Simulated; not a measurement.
# Property card for CsPbCl$_{3}$

CsPbCl3:
```cif
data_Cl3CsPb
_chemical_formula_sum 'Cs1 Pb1 Cl3'
_space_group_name_H-M_alt 'Pm-3m'
_space_group_IT_number 221
_space_group_name_Hall '-P 4 2 3'
_cell_length_a 5.61551
_cell_length_b 5.61551
_cell_length_c 5.61551
_cell_angle_alpha 90.000
_cell_angle_beta 90.000
_cell_angle_gamma 90.000
loop_
_atom_site_label
_atom_site_type_symbol
_atom_site_symmetry_multiplicity
_atom_site_Wyckoff_symbol
_atom_site_fract_x
_atom_site_fract_y
_atom_site_fract_z
_atom_site_occupancy
Cs1 Cs 1 a 0.00000 0.00000 0.00000 1
Pb1 Pb 1 b 0.50000 0.50000 0.50000 1
Cl1 Cl 3 c 0.00000 0.50000 0.50000 1
```

Space group Pm-3m (No. 221), cubic perovskite; conventional cell a = b = c = 5.616 Å, α = β = γ = 90.00°.

Method: the unnamed program at the PBEsol level (PAW). The cell and atoms are relaxed at this level. Other levels are named where they apply.

**Cell and energy**

```
Quantity                                                       Value
-----------------------------------------------------  -------------
Volume per atom                                             35.42 Å³
Density                                                   4.19 g/cm³
Formation energy from the elements (no fitted shifts)  -1.49 eV/atom
```

**Electronic structure**

```
Item                                                            Value
------------------------------------------------  -------------------
Band gap                                             1.83 eV (direct)
Valence-band maximum                                             at R
Conduction-band minimum                                          at R
Electron effective mass with spin–orbit coupling  0.13 mₑ (isotropic)
Hole effective mass                               0.17 mₑ (isotropic)
Hole effective mass with spin–orbit coupling      0.12 mₑ (isotropic)
HSE06 gap on the PBEsol cell                                  2.60 eV
Gap with spin–orbit coupling                                  0.60 eV
```

**Mechanics**

```
Item                                                                          Result
--------------------------------------------  --------------------------------------
Bulk modulus (Birch–Murnaghan fit)                                          24.9 GPa
Pressure derivative B′                                                           4.7
Elastic constants (relaxed ions, GPa)               C11 = 58.8, C12 = 8.0, C44 = 4.7
Mechanical stability                          stable (all eigenvalues of C positive)
Hill bulk and shear moduli                                         24.9 and 10.0 GPa
Young's modulus                                                             26.5 GPa
Poisson's ratio                                                                 0.32
Debye temperature from the elastic constants                                   157 K
```

Measured values beside these (the calculation is for a static lattice, so differences also hold thermal and zero-point effects unless the basis says static lattice):

| quantity | measured | PBEsol | basis and source |
|---|---|---|---|
| a (Å) | 5.605 | 5.616 | high temperature; as given in Roberto L. Moreira, Anderson Dias, Journal of Physics and Chemistry of Solids (2007), arXiv:cond-mat/0703451 |

This is a known high-temperature phase of the composition, computed here at zero pressure and temperature. Symmetry was held in the PBEsol relaxation; its stability against distortions is not shown here. The references are the lowest solids computed at this level, not always the standard phases (solids in place of the gases). Spin–orbit coupling is left out wherever it is not named.

Potentials: the later of the program's two PAW sets.
